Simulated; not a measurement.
With r²SCAN in a plane-wave PAW code, ZrB2 in the hexagonal phase (P6/mmm; Zr on 1a, B on 2d) relaxes to a = 3.167 Å, c = 3.552 Å. Against the elements it lies at -1.07 eV/atom, with no fitted shifts.

Electronic character: metallic (no gap). Gap from r²SCAN with spin–orbit coupling: none (metallic).

The bulk modulus is 242 GPa. The relaxed-ion elastic constants in GPa are C11 = 579, C12 = 53.4, C13 = 120, C33 = 442, C44 = 257. The elastic constants imply a Debye temperature near 941 K. The highest mode at Γ lies at 23.25 THz. Bader charges are Zr +1.64, B -0.82 e.

Measured, for comparison: a (Å) 3.170 [room temperature; as given in Yanhui Zhang, Alessandro Lunghi, Stefano Sanvito, Acta Materialia (2020), arXiv:1911.03307] against 3.167; c (Å) 3.532 [room temperature; as given in Yanhui Zhang, Alessandro Lunghi, Stefano Sanvito, Acta Materialia (2020), arXiv:1911.03307] against 3.552; C11 (GPa) 568 [room temperature; as given in Yanhui Zhang, Alessandro Lunghi, Stefano Sanvito, Acta Materialia (2020), arXiv:1911.03307] against 579. The calculation is for a static lattice.

Symmetry was held in the r²SCAN relaxation; of distortions, only those at the zone centre were tested. No spin polarisation was allowed. As this level gives no gap, shear constants depend on the k-mesh and smearing (Fermi–Dirac, 0.1 eV here). As this level gives no gap, phonon frequencies hold no LO–TO term and depend on the k-mesh and smearing (Fermi–Dirac, 0.1 eV here). The references are the lowest solids computed at this level, not always the standard phases. Spin–orbit coupling is left out wherever it is not named.

Potentials: the later of the program's two PAW sets.
